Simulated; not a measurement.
**Si³⁺ in [Ne] 3s1: an all-electron calculation**

Wanted: eigenvalues, radial structure and energy terms of the silicon ion Si3+.

The numbers are computed with a radial shooting solver on a logarithmic mesh, Libxc functionals (scalar-relativistic Kohn-Sham, PBE, spin-polarised, spherical densities, finite nucleus; open shells are filled with parallel spins first), except any that are marked as measured or tabulated.

## (1) Starting point

* element: silicon (Z = 14)
* charge: +3
* electrons: 11
* configuration: [Ne] 3s1
* nuclear rms radius: 3.1224 fm

The outer shells:

Si³⁺
```
[Ne] core
3s [↑ ]
```

## (2) The run

Input:

```text
Z 14
configuration [Ne] 3s1
relativity scalar-relativistic
functional pbe,pbe
spin polarised
nucleus finite rms 3.1224 fm
c 137.035999084
```

Started as:

```sh
> python run_ks.py task.json out
```

All runs below come from this command, one after another.

**Question.** What will this run give?

The runs gave:

```
                        quantity                   value
                    total energy      -287.73516 hartree
exchange-correlation share of it                  6.89 %
                            −T/E                  1.0027
          highest occupied level       3s up, -40.402 eV
    most extended occupied level  3s up, <r> = 1.84 bohr
 radius at density 0.001 e/bohr³               3.02 bohr
    maxima of the radial density                       2
         ionisation energy, NIST        45.142 (exp.) eV
```

**Reading.** The radial density shows 2 maxima for 3 occupied principal shells; where shells overlap, one shows as a shoulder or not at all. Relativity lifts −T/E to 1.003. The top level binds by 40.402 eV, 89 % of the NIST ionisation energy of 45.142 eV; the potential of a semilocal functional falls off too fast, so its top eigenvalue is too shallow. 

**Sources of the measured values.**

From NIST: ionisation energy of Si³⁺ 45.1418 eV.

Timing: the run behind this took 0.16 s (wall time) on one thread of Arm Neoverse N1. The host was shared, so the time is rough.
